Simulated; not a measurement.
# B2H2 (singlet): correlated methods under varied settings at distance B1–H3 = 1.677 Å, part 2 of 2

Gaussian basis; the settings change from run to run.

## Step 6: HF/6-31G

The input, in.yaml:

```yaml
crystal:
  periodic: [false, false, false]
  atoms:
    - {symbol: B, position_ang: [0.000000, -0.017412, 0.742298]}
    - {symbol: B, position_ang: [0.000000, -0.017412, -1.020166]}
    - {symbol: H, position_ang: [0.000000, 1.414917, 1.614515]}
    - {symbol: H, position_ang: [0.000000, -1.041397, 1.365854]}
basis:
  gaussian: {orbitals: 6-31G}
magnetization: {spin_polarized: false}
hamiltonian: {xc: hf}
output: {forces: true, orbitals: {seedname: orbitals}}
```

On the command line:

```sh
$ dft run in.yaml --threads 1 --pin off --events-out ev --progress --plain --max-ram 2393MiB
```

The log of the run:

```text
Functional definition: HF
  name "HF"
  cite "Fock, Z. Phys. 61, 126 (1930) doi:10.1007/BF01340294"
  parent pbe
  exchange = exact_x
  correlation = 0
316 factors; integrals over basis functions are off by at most 2.6e-4 eV
mean field evaluation 1: about -1367.2408 eV, gradient 1.1e1 eV
mean field evaluation 2: about -1367.2368 eV, gradient 1.1e1 eV
mean field evaluation 4: about -1368.0805 eV, gradient 8.1e-1 eV
mean field evaluation 8: about -1368.0873 eV, gradient 1.1e-3 eV
mean field -1368.08726905 eV, -50.2762798148 hartree, gradient 2.0e-5 eV, S^2 0.000000; 0 other end points of the search recorded, 0 dependent functions left out
the calculation of the forces begins
reference -1368.08726905 eV, -50.2762798148 hartree; 6, 6 occupied and 16, 16 virtual orbitals, 316 factors
Total energy: -1368.08726905 eV, -50.2762798148 hartree
Atom 0 at     0.000000    -0.017412     0.742298 Å, force    -0.000000     2.922026     2.356960 eV/Å
Atom 1 at     0.000000    -0.017412    -1.020166 Å, force     0.000000     0.213638    -0.296540 eV/Å
Atom 2 at     0.000000     1.414917     1.614515 Å, force     0.000000    -3.576112    -2.170273 eV/Å
Atom 3 at     0.000000    -1.041397     1.365854 Å, force    -0.000000     0.440449     0.109852 eV/Å
Dipole moment:     0.000000    -0.120208     0.316964 e Å
```

Wall time 0.27 s (1 thread of Arm Neoverse N1, shared host).

## Step 7: CCSD(T) on RHF/6-31G

Changes to in.yaml since step 6:

```diff
@@ -8,5 +8,6 @@
 basis:
-  gaussian: {orbitals: 6-31G}
+  gaussian: {orbitals: 6-31G, fitting: {mean_field: def2-universal-jkfit}}
 magnetization: {spin_polarized: false}
-hamiltonian: {xc: hf}
-output: {forces: true, orbitals: {seedname: orbitals}}
+hamiltonian: {pseudopotentials: {relativity: scalar}}
+correlation: {method: ccsd_t, electrons: all}
+scf: {lower_state_search: off}
```

Launched as before.

The log of the run:

```text
Functional definition: HF
  name "HF"
  cite "Fock, Z. Phys. 61, 126 (1930) doi:10.1007/BF01340294"
  parent pbe
  exchange = exact_x
  correlation = 0
these checks for a lower state are left out or cut short: stability, starts, cluster_reference, orbital_swaps, neighbouring_geometries, increment
186 factors; integrals over basis functions are off by at most 1.3e-1 eV
mean field evaluation 1: about -1367.5928 eV, gradient 1.1e1 eV
mean field evaluation 2: about -1368.3350 eV, gradient 3.6e0 eV
mean field evaluation 4: about -1368.4420 eV, gradient 1.7e-1 eV
mean field -1368.44263013 eV, -50.2893390935 hartree, gradient 6.8e-7 eV, S^2 0.000000; 0 other end points of the search recorded, 0 dependent functions left out
reference -1368.44263013 eV, -50.2893390935 hartree; 6, 6 occupied and 16, 16 virtual orbitals, 186 factors
second order -2.44334812 eV of doubles, -0.00000000 eV of singles
cycle   1  -3.07108996 eV  change   -6.3e-1 eV  update   8.5e-2
cycle   2  -3.49324718 eV  change   -4.2e-1 eV  update   4.4e-2
cycle   3  -3.51993574 eV  change   -2.7e-2 eV  update   1.3e-2
cycle   4  -3.52441988 eV  change   -4.5e-3 eV  update   6.8e-3
cycle   5  -3.52831485 eV  change   -3.9e-3 eV  update   4.4e-3
cycle   6  -3.52734669 eV  change    9.7e-4 eV  update   2.3e-3
cycle   7  -3.52935357 eV  change   -2.0e-3 eV  update   1.2e-3
cycle   8  -3.52992902 eV  change   -5.8e-4 eV  update   6.0e-4
cycle   9  -3.52936906 eV  change    5.6e-4 eV  update   2.5e-4
cycle  10  -3.52954678 eV  change   -1.8e-4 eV  update   1.1e-4
cycle  11  -3.52954554 eV  change    1.2e-6 eV  update   5.2e-5
cycle  12  -3.52955722 eV  change   -1.2e-5 eV  update   2.6e-5
cycle  13  -3.52952554 eV  change    3.2e-5 eV  update   1.1e-5
cycle  14  -3.52952571 eV  change   -1.7e-7 eV  update   4.7e-6
perturbative correction -0.07962833 eV, -0.0029262872 hartree
Total energy: -1372.05178417 eV, -50.4219730581 hartree
Relativity: scalar
Checks for a lower state left out: stability, starts, cluster_reference, orbital_swaps, neighbouring_geometries, increment
```

Wall time 0.24 s (1 thread of Arm Neoverse N1, shared host).

From the report: correlation -3.6092 eV; T1 0.012; largest double amplitude 0.11.

## Step 8: MP2 on RHF/6-31G

The input, in.yaml:

```yaml
crystal:
  periodic: [false, false, false]
  atoms:
    - {symbol: B, position_ang: [0.000000, -0.017412, 0.742298]}
    - {symbol: B, position_ang: [0.000000, -0.017412, -1.020166]}
    - {symbol: H, position_ang: [0.000000, 1.414917, 1.614515]}
    - {symbol: H, position_ang: [0.000000, -1.041397, 1.365854]}
basis:
  gaussian: {orbitals: 6-31G}
magnetization: {spin_polarized: false}
correlation: {method: mp2, electrons: all}
scf: {lower_state_search: full}
output: {forces: true}
```

The command is unchanged.

The log of the run:

```text
Functional definition: HF
  name "HF"
  cite "Fock, Z. Phys. 61, 126 (1930) doi:10.1007/BF01340294"
  parent pbe
  exchange = exact_x
  correlation = 0
316 factors; integrals over basis functions are off by at most 2.6e-4 eV
mean field evaluation 1: about -1367.2408 eV, gradient 1.1e1 eV
mean field evaluation 2: about -1367.2368 eV, gradient 1.1e1 eV
mean field evaluation 4: about -1368.0805 eV, gradient 8.1e-1 eV
mean field evaluation 8: about -1368.0873 eV, gradient 1.1e-3 eV
mean field evaluation 16: about -1365.2090 eV, gradient 3.5e-5 eV
mean field evaluation 32: about -1365.2090 eV, gradient 6.0e-4 eV
mean field -1368.08726905 eV, -50.2762798148 hartree, gradient 2.8e-6 eV, S^2 0.000000; 3 other end points of the search recorded, 0 dependent functions left out; unrestricted orbitals would lower it
reference -1368.08726905 eV, -50.2762798148 hartree; 6, 6 occupied and 16, 16 virtual orbitals, 316 factors
second order -2.44459611 eV of doubles, -0.00000000 eV of singles
the calculation of the forces begins
Total energy: -1370.53186516 eV, -50.3661170649 hartree
Atom 0 at     0.000000    -0.017412     0.742298 Å, force    -0.000000     2.966995     2.221617 eV/Å
Atom 1 at     0.000000    -0.017412    -1.020166 Å, force     0.000000     0.200513    -0.519193 eV/Å
Atom 2 at     0.000000     1.414917     1.614515 Å, force     0.000000    -3.315374    -1.993302 eV/Å
Atom 3 at     0.000000    -1.041397     1.365854 Å, force    -0.000000     0.147866     0.290878 eV/Å
Dipole moment:    -0.000000    -0.099105     0.308282 e Å
```

Run time: 0.36 s. Hardware: 1 thread of Arm Neoverse N1, shared host.

## Step 9: CISD/6-31G

Changes to in.yaml since step 8:

```diff
@@ -9,5 +9,3 @@
   gaussian: {orbitals: 6-31G}
-magnetization: {spin_polarized: false}
-correlation: {method: mp2, electrons: all}
-scf: {lower_state_search: full}
-output: {forces: true}
+correlation: {active_space: {ras: {orbitals: [4, 0, 16], electrons: 8, max_holes: 2, max_particles: 2}, fixed_orbitals: true}}
+accuracy: high
```

The command is unchanged.

The log of the run:

```text
Functional definition: HF
  name "HF"
  cite "Fock, Z. Phys. 61, 126 (1930) doi:10.1007/BF01340294"
  parent pbe
  exchange = exact_x
  correlation = 0
540 factors; integrals over basis functions are off by at most 2.5e-9 eV
mean field evaluation 1: about -1367.2408 eV, gradient 1.1e1 eV
mean field evaluation 2: about -1367.2368 eV, gradient 1.1e1 eV
mean field evaluation 4: about -1368.0805 eV, gradient 8.1e-1 eV
mean field evaluation 8: about -1368.0872 eV, gradient 1.1e-3 eV
mean field evaluation 16: about -1365.2174 eV, gradient 3.4e-3 eV
mean field evaluation 32: about -1365.2163 eV, gradient 3.4e-1 eV
mean field -1368.08724915 eV, -50.2762790833 hartree, gradient 2.9e-8 eV, S^2 0.000000; 3 other end points of the search recorded, 0 dependent functions left out
reference -1368.08724915 eV, -50.2762790833 hartree; 6, 6 occupied and 16, 16 virtual orbitals, 540 factors
state -1371.29777878 eV, -50.3942638711 hartree
Total energy: -1371.29777878 eV, -50.3942638711 hartree
```

Wall time 0.75 s (1 thread of Arm Neoverse N1, shared host).

From the report: 3,521 determinants.

## Step 10: CCSDT(Q) on RHF/6-31G

Changes to in.yaml since step 9:

```diff
@@ -9,3 +9,4 @@
   gaussian: {orbitals: 6-31G}
-correlation: {active_space: {ras: {orbitals: [4, 0, 16], electrons: 8, max_holes: 2, max_particles: 2}, fixed_orbitals: true}}
-accuracy: high
+magnetization: {spin_polarized: false}
+hamiltonian: {pseudopotentials: {relativity: scalar}}
+correlation: {method: ccsdt_q, electrons: outside_noble_gas}
```

Same command.

The log of the run:

```text
Functional definition: HF
  name "HF"
  cite "Fock, Z. Phys. 61, 126 (1930) doi:10.1007/BF01340294"
  parent pbe
  exchange = exact_x
  correlation = 0
509 factors; integrals over basis functions are off by at most 1.7e-7 eV
mean field evaluation 1: about -1367.5958 eV, gradient 1.1e1 eV
mean field evaluation 2: about -1367.5918 eV, gradient 1.1e1 eV
mean field evaluation 4: about -1368.4354 eV, gradient 8.1e-1 eV
mean field evaluation 8: about -1368.4422 eV, gradient 1.1e-3 eV
mean field evaluation 16: about -1361.9440 eV, gradient 2.4e1 eV
mean field evaluation 32: about -1365.3656 eV, gradient 5.4e0 eV
mean field evaluation 64: about -1365.5596 eV, gradient 3.5e-3 eV
mean field -1368.44221875 eV, -50.2893239757 hartree, gradient 2.8e-6 eV, S^2 0.000000; 3 other end points of the search recorded, 0 dependent functions left out; unrestricted orbitals would lower it
mean field evaluation 96: about -1369.0193 eV, gradient 1.9e-1 eV
determinant -1368.44221875 eV, -50.2893239757 hartree, with singles and doubles -1371.91165660 eV, -50.4168234651 hartree
determinant -1365.55964249 eV, -50.1833912519 hartree, with singles and doubles -1369.84834246 eV, -50.3409980689 hartree
2 core orbitals not correlated: weight in the atoms' cores, before any rotation towards them, 1.000 or more for the frozen orbitals, at most 0.000 for the correlated occupied ones
reference -1368.44221875 eV, -50.2893239757 hartree; 4, 4 occupied and 16, 16 virtual orbitals, 509 factors
second order -2.37881406 eV of doubles, -0.00000000 eV of singles
cycle   1  -3.00836926 eV  change   -6.3e-1 eV  update   8.8e-2
cycle   2  -3.51506330 eV  change   -5.1e-1 eV  update   4.7e-2
cycle   3  -3.55616153 eV  change   -4.1e-2 eV  update   1.6e-2
cycle   4  -3.56227638 eV  change   -6.1e-3 eV  update   9.9e-3
cycle   5  -3.56637078 eV  change   -4.1e-3 eV  update   6.2e-3
cycle   6  -3.56892147 eV  change   -2.6e-3 eV  update   4.3e-3
cycle   7  -3.57058393 eV  change   -1.7e-3 eV  update   2.7e-3
cycle   8  -3.57293888 eV  change   -2.4e-3 eV  update   2.0e-3
cycle   9  -3.57362424 eV  change   -6.9e-4 eV  update   1.2e-3
cycle  10  -3.57307607 eV  change    5.5e-4 eV  update   6.5e-4
cycle  11  -3.57315645 eV  change   -8.0e-5 eV  update   3.5e-4
cycle  12  -3.57319096 eV  change   -3.5e-5 eV  update   2.1e-4
cycle  13  -3.57339606 eV  change   -2.1e-4 eV  update   1.2e-4
cycle  14  -3.57343263 eV  change   -3.7e-5 eV  update   6.8e-5
cycle  15  -3.57340107 eV  change    3.2e-5 eV  update   4.1e-5
cycle  16  -3.57336036 eV  change    4.1e-5 eV  update   2.2e-5
cycle  17  -3.57334861 eV  change    1.2e-5 eV  update   1.3e-5
cycle  18  -3.57334722 eV  change    1.4e-6 eV  update   7.8e-6
cycle  19  -3.57335311 eV  change   -5.9e-6 eV  update   5.2e-6
cycle  20  -3.57335856 eV  change   -5.5e-6 eV  update   3.5e-6
cycle  21  -3.57336094 eV  change   -2.4e-6 eV  update   2.5e-6
cycle  22  -3.57336110 eV  change   -1.6e-7 eV  update   1.8e-6
cycle  23  -3.57336109 eV  change    6.7e-9 eV  update   1.3e-6
cycle  24  -3.57336153 eV  change   -4.4e-7 eV  update   8.5e-7
cycle  25  -3.57336200 eV  change   -4.7e-7 eV  update   4.9e-7
cycle  26  -3.57336238 eV  change   -3.8e-7 eV  update   3.1e-7
perturbative correction -0.00379487 eV, -0.0001394589 hartree
Total energy: -1372.01937600 eV, -50.4207820799 hartree
Relativity: scalar
```

It took 1.4 s on 1 thread of Arm Neoverse N1, shared host.

From the report: correlation -3.5772 eV; T1 0.015; largest double amplitude 0.13.

## Step 11: All runs side by side

Where basis and cores are those of an earlier FCI/6-31G run (-1371.6669 eV), and the state is the same kind, the miss against it is given.

| level | correlated | functions | energy (eV) | from FCI (meV) | time |
| --- | --- | --- | --- | --- | --- |
| NEVPT4(SD)(2,2)/6-31G (excited root 1 of an average) | valence | 22 | -1370.6918 |  | 0.69 s |
| CASCI(4,8)/6-31G (mean of several states) |  | 22 | -1368.3536 |  | 0.51 s |
| NEVPT4(SD)(6,7)/6-31G | outside noble gas | 22 | -1371.5861 | 80.8 | 6.5 s |
| MRCISD+Q(4,7)/6-31G (excited root 1 of an average) | all | 22 | -1371.0846 |  | 6 s |
| HF/6-31G |  | 22 | -1368.0873 | 3579.7 | 0.27 s |
| CCSD(T) on RHF/6-31G (relativity set) | all | 22 | -1372.0518 |  | 0.24 s |
| MP2 on RHF/6-31G | all | 22 | -1370.5319 |  | 0.36 s |
| CISD/6-31G | valence | 22 | -1371.2978 |  | 0.75 s |
| CCSDT(Q) on RHF/6-31G (relativity set) | outside noble gas | 22 | -1372.0194 |  | 1.4 s |

## Step 12: Summary of results

What follows sums up all 2 parts.

```
quantity                                          value
    runs                                              9
quickest  CCSD(T) on RHF/6-31G (relativity set), 0.24 s
 slowest                   NEVPT4(SD)(6,7)/6-31G, 6.5 s
```

What this shows: Total energies in different bases, with other cores or another treatment of relativity can't be set against each other. NEVPT4(SD)(6,7)/6-31G took 27 times as long as CCSD(T) on RHF/6-31G (relativity set); the jobs differ in more than the method. Hartree-Fock, CASSCF and CASCI lack dynamic correlation by design.
